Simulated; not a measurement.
According to the unnamed program at the PBE level (PAW), GeS in the orthorhombic phase (Pnma; Ge on 4c, S on 4c) relaxes to a = 10.791 Å, b = 3.667 Å, c = 4.458 Å. Ge has 3 nearest neighbours from 2.46 Å (trigonal pyramidal); S has 3 nearest neighbours from 2.46 Å (trigonal pyramidal). Its formation energy from the elements is -0.27 eV/atom, with no fitted shifts.

The Kohn–Sham gap is 1.24 eV (direct). The valence maximum lies at Γ and the conduction minimum at Γ.

Measured, for comparison: gap (eV) 1.65 [room temperature; as given in M. J. van Setten, M. Giantomassi, X. Gonze et al., Physical review. B. (2017), arXiv:1709.07349] against 1.24 (no spin–orbit coupling). The calculation is for a static lattice.

Symmetry was held in the PBE relaxation. A crystal of weakly bound layers computed without a dispersion correction: the cell and the soft elastic constants depend strongly on that. The references are the lowest solids computed at this level, not always the standard phases. Spin–orbit coupling is left out wherever it is not named.

Potentials: the earlier of the program's two PAW sets.
